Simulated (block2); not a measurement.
# NClO (nitrosyl chloride) at DMRG/STO-3G

What is the energy change on altering one bond length of NClO (nitrosyl chloride) at DMRG/STO-3G? 

Program for the calculation: block2 0.5.4.

2 further runs of the same task are left out: 2 set aside as unsound or not needed.

## 1. The structure to begin with

NClO has 3 atoms, charge 0, and is taken as a singlet. SMILES: `O=NCl`. Geometry: relaxed at PBE0-D4/def2-TZVP.

Bond lengths: O1–N2 1.127 Å, N2–Cl3 1.944 Å. Angles: O1–N2–Cl3 113.9°.

## 2. A single-point energy at DMRG/STO-3G

mol.xyz reads:

```xyz
3
ClNO
O      1.000080    -0.338330     0.513880
N      0.052050    -0.599550    -0.035840
Cl    -1.052130     0.937900    -0.478040
```

dmrg.py reads:

```python
import numpy as np
from pyscf import cc, dft, gto, lo, mcscf, mp, scf
from pyblock2._pyscf.ao2mo import integrals as itg
from pyblock2.driver.core import DMRGDriver, SymmetryTypes

geom = "mol.xyz"
mol = gto.M(
    atom=geom,
    basis="sto-3g",
    verbose=4,
)
print("nao = %d" % (mol.nao))
mf = scf.RHF(mol)
mf.conv_tol = 1e-10
mf.max_cycle = 200
mf.kernel()
if not mf.converged:
    mf = mf.newton().run(mf.mo_coeff, mf.mo_occ)
print(f"reference energy = {mf.e_tot:.10f}")
# MP2, CCSD and CCSD(T) with the same frozen core
ref = mf
pt = mp.MP2(ref, frozen=7).run()
mycc = cc.CCSD(ref, frozen=7)
mycc.max_cycle = 150
mycc.kernel()
print(f"MP2 total energy = {pt.e_tot:.10f}")
if mycc.converged:
    print(f"CCSD total energy = {mycc.e_tot:.10f}")
    print("CCSD(T) total energy = %.10f" % (mycc.e_tot + mycc.ccsd_t()))
    print("T1 diagnostic = %.4f" % (mycc.get_t1_diagnostic()))
# a few density functionals on the same geometry and basis
ks = dft.RKS(mol, xc="lda,vwn5").set(conv_tol=1e-9, verbose=3).run()
if ks.converged:
    print("E(SVWN5) = %.8f" % (ks.e_tot))
ks = dft.RKS(mol, xc="blyp").set(conv_tol=1e-9, verbose=3).run()
if ks.converged:
    print("E(BLYP) = %.8f" % (ks.e_tot))
ks = dft.RKS(mol, xc="m062x").set(conv_tol=1e-9, verbose=3).run()
if ks.converged:
    print(f"E(M06-2X) = {ks.e_tot:.8f}")
ks = dft.RKS(mol, xc="pbe0").set(conv_tol=1e-9, verbose=3).run()
if ks.converged:
    print(f"E(PBE0) = {ks.e_tot:.8f}")
ks = dft.RKS(mol, xc="m06l").set(conv_tol=1e-9, verbose=3).run()
if ks.converged:
    print("E(M06-L) = %.8f" % (ks.e_tot))
# localise doubly occupied and virtual orbitals apart
mo = mf.mo_coeff.copy()
for a, b in ((7, 16), (16, 19)):
    if b - a > 1:
        mo[:, a:b] = lo.Boys(mol, mo[:, a:b]).kernel()
mf.mo_coeff = mo
ncas, n_elec, spin, ecore, h1e, g2e, orb_sym = itg.get_rhf_integrals(mf, ncore=7, ncas=12, pg_symm=False, g2e_symm=8)
drv = DMRGDriver(scratch="./tmp", symm_type=SymmetryTypes.SU2, stack_mem=1500 << 20, n_threads=1)
drv.initialize_system(n_sites=ncas, n_elec=n_elec, spin=spin, orb_sym=orb_sym)
mpo = drv.get_qc_mpo(h1e=h1e, g2e=g2e, ecore=ecore, iprint=0)
occs = np.array([1.8] * 9 + [0.2] * 3)
mps = drv.get_random_mps(tag="GS", bond_dim=50, nroots=1, occs=occs)
bond_dims = [50] * 4 + [75] * 4 + [100] * 3
noises = [0.0001] * 4 + [0.0001] * 4 + [1e-05] * 3 + [0]
thrds = [1e-07] * 11
e = drv.dmrg(mpo, mps, n_sweeps=17, tol=1e-06, bond_dims=bond_dims, noises=noises, thrds=thrds, iprint=1)
ms, dws, es = drv.get_dmrg_results()
print("DW = %.3e" % (dws[-1]))
print("final energy = %.10f" % (e))
# FCI check
ci = mcscf.CASCI(mf, 12, (9, 9))
ci.fix_spin_(ss=0)
ci.fcisolver.conv_tol = 1e-10
ci.fcisolver.max_cycle = 200
ci.kernel()
print(f"E(FCI) = {ci.e_tot:.10f}")
```

Started as:

```
$ python dmrg.py
```

Standard output:

```text
[INPUT] verbose = 4
[INPUT] num. atoms = 3
[INPUT] num. electrons = 32
[INPUT] charge = 0
[INPUT] spin (= nelec alpha-beta = 2S) = 0
[INPUT] symmetry False subgroup None
[INPUT] Mole.unit = angstrom
[INPUT] Symbol           X                Y                Z      unit          X                Y                Z       unit  Magmom
[INPUT]  1 O      1.000080000000  -0.338330000000   0.513880000000 AA    1.889877302655  -0.639351039724   0.971092460891 Bohr   0.0
[INPUT]  2 N      0.052050000000  -0.599550000000  -0.035840000000 AA    0.098360244784  -1.132985297983  -0.067727784304 Bohr   0.0
[INPUT]  3 Cl    -1.052130000000   0.937900000000  -0.478040000000 AA   -1.988237547439   1.772374132230  -0.903364676587 Bohr   0.0

nuclear repulsion = 86.2494625031143
number of shells = 11
number of NR pGTOs = 57
number of NR cGTOs = 19
basis = sto-3g
ecp = {}
CPU time:         0.34
nao = 19

******** <class 'pyscf.scf.hf.RHF'> ********
method = RHF
initial guess = minao
damping factor = 0
level_shift factor = 0
DIIS = <class 'pyscf.scf.diis.CDIIS'>
diis_start_cycle = 1
diis_space = 8
diis_damp = 0
SCF conv_tol = 1e-10
SCF conv_tol_grad = None
SCF max_cycles = 200
direct_scf = True
direct_scf_tol = 1e-13
chkfile to save SCF result = tmpc__bfftj
max_memory 1800 MB (current use 110 MB)
Set gradient conv threshold to 1e-05
Initial guess from minao.
init E= -582.042185714772
  HOMO = -0.291274408723917  LUMO = 0.0166613479365701  gap/eV = 8.37936
cycle= 1 E= -581.945206817899  delta_E= 0.097  |g|= 0.442  |ddm|= 2.71
  HOMO = -0.278599194005287  LUMO = 0.00521916688372404  gap/eV = 7.72309
cycle= 2 E= -582.033726658967  delta_E= -0.0885  |g|= 0.274  |ddm|= 1.18
  HOMO = -0.328270008484285  LUMO = 0.096522695283064  gap/eV = 11.55920
cycle= 3 E= -582.055185044353  delta_E= -0.0215  |g|= 0.0534  |ddm|= 0.307
  HOMO = -0.340220074512529  LUMO = 0.138422731744055  gap/eV = 13.02453
cycle= 4 E= -582.057595421629  delta_E= -0.00241  |g|= 0.0273  |ddm|= 0.124
  HOMO = -0.34751977620693  LUMO = 0.146041843341  gap/eV = 13.43050
cycle= 5 E= -582.058876758428  delta_E= -0.00128  |g|= 0.00674  |ddm|= 0.162
  HOMO = -0.346351461536948  LUMO = 0.146688801351099  gap/eV = 13.41631
cycle= 6 E= -582.05892439395  delta_E= -4.76e-05  |g|= 0.00222  |ddm|= 0.0245
  HOMO = -0.346977862791223  LUMO = 0.147125470513795  gap/eV = 13.44524
cycle= 7 E= -582.058929049635  delta_E= -4.66e-06  |g|= 0.000688  |ddm|= 0.00718
  HOMO = -0.346867977976614  LUMO = 0.146879777482664  gap/eV = 13.43556
cycle= 8 E= -582.058929468082  delta_E= -4.18e-07  |g|= 5.25e-05  |ddm|= 0.00252
  HOMO = -0.346891166309723  LUMO = 0.146888954391371  gap/eV = 13.43644
cycle= 9 E= -582.058929470733  delta_E= -2.65e-09  |g|= 1.59e-05  |ddm|= 0.000178
  HOMO = -0.346889258105588  LUMO = 0.146886923099006  gap/eV = 13.43633
cycle= 10 E= -582.058929471017  delta_E= -2.84e-10  |g|= 3.6e-06  |ddm|= 7.16e-05
  HOMO = -0.346889772369768  LUMO = 0.146887999633782  gap/eV = 13.43638
cycle= 11 E= -582.058929471033  delta_E= -1.55e-11  |g|= 7.78e-07  |ddm|= 1.87e-05
  HOMO = -0.346889683221165  LUMO = 0.146887925082297  gap/eV = 13.43637
Extra cycle  E= -582.058929471034  delta_E= -1.14e-12  |g|= 4.22e-07  |ddm|= 2.47e-06
converged SCF energy = -582.058929471034
reference energy = -582.0589294710

******** <class 'pyscf.mp.mp2.RMP2'> ********
nocc = 9, nmo = 12
frozen orbitals 7
max_memory 1800 MB (current use 125 MB)
E(RMP2) = -582.207628633403  E_corr = -0.148699162369486
E(SCS-RMP2) = -582.208893382229  E_corr = -0.149963911195056
E_corr(same-spin) = -0.0328558657480696
E_corr(oppo-spin) = -0.115843296621416

******** <class 'pyscf.cc.ccsd.CCSD'> ********
CC2 = 0
CCSD nocc = 9, nmo = 12
frozen orbitals 7
max_cycle = 150
direct = 0
conv_tol = 1e-07
conv_tol_normt = 1e-05
diis_space = 6
diis_start_cycle = 0
diis_start_energy_diff = 1e+09
max_memory 1800 MB (current use 125 MB)
Init t2, MP2 energy = -582.207628643733  E_corr(MP2) -0.14869917269891
Init E_corr(CCSD) = -0.148699172699016
cycle = 1  E_corr(CCSD) = -0.152021184413517  dE = -0.00332201171  norm(t1,t2) = 0.0766674
cycle = 2  E_corr(CCSD) = -0.161268643399027  dE = -0.00924745899  norm(t1,t2) = 0.0301302
cycle = 3  E_corr(CCSD) = -0.161839309815513  dE = -0.000570666416  norm(t1,t2) = 0.0143365
cycle = 4  E_corr(CCSD) = -0.164124391482348  dE = -0.00228508167  norm(t1,t2) = 0.00680652
cycle = 5  E_corr(CCSD) = -0.164132396528657  dE = -8.00504631e-06  norm(t1,t2) = 0.00126399
cycle = 6  E_corr(CCSD) = -0.164107010797672  dE = 2.5385731e-05  norm(t1,t2) = 0.000461323
cycle = 7  E_corr(CCSD) = -0.164098249149722  dE = 8.76164795e-06  norm(t1,t2) = 0.000199997
cycle = 8  E_corr(CCSD) = -0.164095332201944  dE = 2.91694778e-06  norm(t1,t2) = 7.17162e-05
cycle = 9  E_corr(CCSD) = -0.164094408997277  dE = 9.23204667e-07  norm(t1,t2) = 3.32345e-05
cycle = 10  E_corr(CCSD) = -0.164094687260874  dE = -2.78263598e-07  norm(t1,t2) = 1.1663e-05
cycle = 11  E_corr(CCSD) = -0.164094868121518  dE = -1.80860644e-07  norm(t1,t2) = 4.68582e-06
cycle = 12  E_corr(CCSD) = -0.164094823824903  dE = 4.42966148e-08  norm(t1,t2) = 1.71428e-06
CCSD converged
E(CCSD) = -582.2230242948589  E_corr = -0.1640948238249032
MP2 total energy = -582.2076286334
CCSD total energy = -582.2230242949
CCSD(T) correction = -0.00744039417037322
CCSD(T) total energy = -582.2304646890
T1 diagnostic = 0.0174
radial grids:
    Treutler-Ahlrichs [JCP 102, 346 (1995); DOI:10.1063/1.469408] (M4) radial grids

becke partition: Becke, JCP 88, 2547 (1988); DOI:10.1063/1.454033
pruning grids: <function nwchem_prune at 0x7e324e6cbb00>
grids dens level: 3
symmetrized grids: False
atomic radii adjust function: <function treutler_atomic_radii_adjust at 0x7e324e6f80e0>
tot grids = 46864
converged SCF energy = -580.819720373881
E(SVWN5) = -580.81972037
radial grids:
    Treutler-Ahlrichs [JCP 102, 346 (1995); DOI:10.1063/1.469408] (M4) radial grids

becke partition: Becke, JCP 88, 2547 (1988); DOI:10.1063/1.454033
pruning grids: <function nwchem_prune at 0x7e324e6cbb00>
grids dens level: 3
symmetrized grids: False
atomic radii adjust function: <function treutler_atomic_radii_adjust at 0x7e324e6f80e0>
tot grids = 46864
converged SCF energy = -583.235013370012
E(BLYP) = -583.23501337
radial grids:
    Treutler-Ahlrichs [JCP 102, 346 (1995); DOI:10.1063/1.469408] (M4) radial grids

becke partition: Becke, JCP 88, 2547 (1988); DOI:10.1063/1.454033
pruning grids: <function nwchem_prune at 0x7e324e6cbb00>
grids dens level: 3
symmetrized grids: False
atomic radii adjust function: <function treutler_atomic_radii_adjust at 0x7e324e6f80e0>
tot grids = 46864
converged SCF energy = -583.321846151153
E(M06-2X) = -583.32184615
radial grids:
    Treutler-Ahlrichs [JCP 102, 346 (1995); DOI:10.1063/1.469408] (M4) radial grids

becke partition: Becke, JCP 88, 2547 (1988); DOI:10.1063/1.454033
pruning grids: <function nwchem_prune at 0x7e324e6cbb00>
grids dens level: 3
symmetrized grids: False
atomic radii adjust function: <function treutler_atomic_radii_adjust at 0x7e324e6f80e0>
tot grids = 46864
converged SCF energy = -583.061552146849
E(PBE0) = -583.06155215
radial grids:
    Treutler-Ahlrichs [JCP 102, 346 (1995); DOI:10.1063/1.469408] (M4) radial grids

becke partition: Becke, JCP 88, 2547 (1988); DOI:10.1063/1.454033
pruning grids: <function nwchem_prune at 0x7e324e6cbb00>
grids dens level: 3
symmetrized grids: False
atomic radii adjust function: <function treutler_atomic_radii_adjust at 0x7e324e6f80e0>
tot grids = 46864
converged SCF energy = -583.32918442728
E(M06-L) = -583.32918443

******** <class 'pyscf.lo.boys.Boys'> ********
conv_tol = 1e-06
conv_tol_grad = None
max_cycle = 100
max_stepsize = 0.05
max_iters = 20
kf_interval = 5
kf_trust_region = 5
ah_start_tol = 1000000000.0
ah_start_cycle = 1
ah_level_shift = 0
ah_conv_tol = 1e-12
ah_lindep = 1e-14
ah_max_cycle = 40
ah_trust_region = 3
init_guess = atomic
algorithm = ciah
Set conv_tol_grad to 0.000316228
Init f(x)= 27.68553275006  |g|= 9.04796
macro= 1  f(x)= 22.296500467614  delta_f= -5.38903  |g|= 5.84754  4 KF 20 Hx
macro= 2  f(x)= 21.008807026322  delta_f= -1.28769  |g|= 3.68584  4 KF 20 Hx
macro= 3  f(x)= 20.503888719829  delta_f= -0.504918  |g|= 1.61133  3 KF 20 Hx
macro= 4  f(x)= 20.382316398746  delta_f= -0.121572  |g|= 1.20138  3 KF 10 Hx
macro= 5  f(x)= 20.346197310261  delta_f= -0.0361191  |g|= 0.232174  4 KF 22 Hx
macro= 6  f(x)= 20.338255933769  delta_f= -0.00794138  |g|= 0.233923  2 KF 6 Hx
macro= 7  f(x)= 20.336430208197  delta_f= -0.00182573  |g|= 0.0176946  3 KF 7 Hx
macro= 8  f(x)= 20.336429466567  delta_f= -7.4163e-07  |g|= 0.000181299  2 KF 5 Hx
macro X = 8  f(x)= 20.336429466567  |g|= 0.000181299  16 intor 25 KF 110 Hx

******** <class 'pyscf.lo.boys.Boys'> ********
conv_tol = 1e-06
conv_tol_grad = None
max_cycle = 100
max_stepsize = 0.05
max_iters = 20
kf_interval = 5
kf_trust_region = 5
ah_start_tol = 1000000000.0
ah_start_cycle = 1
ah_level_shift = 0
ah_conv_tol = 1e-12
ah_lindep = 1e-14
ah_max_cycle = 40
ah_trust_region = 3
init_guess = atomic
algorithm = ciah
Set conv_tol_grad to 0.000316228
Init f(x)= 11.585134721789  |g|= 2.92846
macro= 1  f(x)= 11.213514946698  delta_f= -0.37162  |g|= 2.92846  1 KF 3 Hx
macro= 2  f(x)= 11.09065953905  delta_f= -0.122855  |g|= 1.70338  1 KF 3 Hx
macro= 3  f(x)= 11.068464371701  delta_f= -0.0221952  |g|= 0.668501  1 KF 3 Hx
macro= 4  f(x)= 11.068421798926  delta_f= -4.25728e-05  |g|= 0.0132035  1 KF 3 Hx
macro= 5  f(x)= 11.068421798919  delta_f= -7.07168e-12  |g|= 1.81839e-05  1 KF 1 Hx
macro X = 5  f(x)= 11.068421798919  |g|= 1.81839e-05  10 intor 5 KF 13 Hx

Sweep =    0 | Direction =  forward | Bond dimension =   50 | Noise =  1.00e-04 | Dav threshold =  1.00e-07
Time elapsed =      0.139 | E =    -582.1368179382 | DW = 1.51024e-08

Sweep =    1 | Direction = backward | Bond dimension =   50 | Noise =  1.00e-04 | Dav threshold =  1.00e-07
Time elapsed =      0.304 | E =    -582.2028595906 | DE = -6.60e-02 | DW = 1.34013e-06

Sweep =    2 | Direction =  forward | Bond dimension =   50 | Noise =  1.00e-04 | Dav threshold =  1.00e-07
Time elapsed =      0.536 | E =    -582.2278779033 | DE = -2.50e-02 | DW = 4.59207e-06

Sweep =    3 | Direction = backward | Bond dimension =   50 | Noise =  1.00e-04 | Dav threshold =  1.00e-07
Time elapsed =      0.774 | E =    -582.2309991909 | DE = -3.12e-03 | DW = 1.75985e-05

Sweep =    4 | Direction =  forward | Bond dimension =   75 | Noise =  1.00e-04 | Dav threshold =  1.00e-07
Time elapsed =      1.084 | E =    -582.2314909767 | DE = -4.92e-04 | DW = 9.10574e-07

Sweep =    5 | Direction = backward | Bond dimension =   75 | Noise =  1.00e-04 | Dav threshold =  1.00e-07
Time elapsed =      1.477 | E =    -582.2326912654 | DE = -1.20e-03 | DW = 3.73477e-06

Sweep =    6 | Direction =  forward | Bond dimension =   75 | Noise =  1.00e-04 | Dav threshold =  1.00e-07
Time elapsed =      1.861 | E =    -582.2327653643 | DE = -7.41e-05 | DW = 3.01189e-06

Sweep =    7 | Direction = backward | Bond dimension =   75 | Noise =  1.00e-04 | Dav threshold =  1.00e-07
Time elapsed =      2.242 | E =    -582.2329870619 | DE = -2.22e-04 | DW = 7.50831e-06

Sweep =    8 | Direction =  forward | Bond dimension =  100 | Noise =  1.00e-05 | Dav threshold =  1.00e-07
Time elapsed =      2.704 | E =    -582.2330435276 | DE = -5.65e-05 | DW = 1.28950e-07

Sweep =    9 | Direction = backward | Bond dimension =  100 | Noise =  1.00e-05 | Dav threshold =  1.00e-07
Time elapsed =      3.223 | E =    -582.2331503733 | DE = -1.07e-04 | DW = 5.74754e-07

Sweep =   10 | Direction =  forward | Bond dimension =  100 | Noise =  1.00e-05 | Dav threshold =  1.00e-07
Time elapsed =      3.723 | E =    -582.2331530466 | DE = -2.67e-06 | DW = 3.96645e-07

Sweep =   11 | Direction = backward | Bond dimension =  100 | Noise =  0.00e+00 | Dav threshold =  1.00e-07
Time elapsed =      4.181 | E =    -582.2331544095 | DE = -1.36e-06 | DW = 2.69483e-07

Sweep =   12 | Direction =  forward | Bond dimension =  100 | Noise =  0.00e+00 | Dav threshold =  1.00e-07
Time elapsed =      4.643 | E =    -582.2331543967 | DE = 1.28e-08 | DW = 2.70774e-07

DW = 2.708e-07
final energy = -582.2331543967

******** <class 'pyscf.mcscf.casci.CASCI'> ********
CAS (9e+9e, 12o), ncore = 7, nvir = 0
natorb = False
canonicalization = True
sorting_mo_energy = False
max_memory 1800 MB (current use 347 MB)
******** <class 'pyscf.fci.addons.SpinPenaltyFCISolver'> ********
max. cycles = 200
conv_tol = 1e-10
davidson only = True
linear dependence = 1e-12
level shift = 0.001
max iter space = 12
max_memory 1800 MB
nroots = 1
pspace_size = 400
spin = None
Density matrix diagonal elements [1.95033287 1.92800602 1.98551897 1.96438736 1.95033278 1.9705329
 1.98588251 1.99674586 1.98588381 0.06895069 0.14447553 0.06895068]
CASCI converged
CASCI E = -582.233156316609  E(CI) = -71.6211750058987  S^2 = 0.0000000
E(FCI) = -582.2331563166
```

It took 11 s on 1 thread of Intel Xeon 6975P-C (Granite Rapids), shared host; peak memory 0.33 GiB.

[end of part 1 of 2]
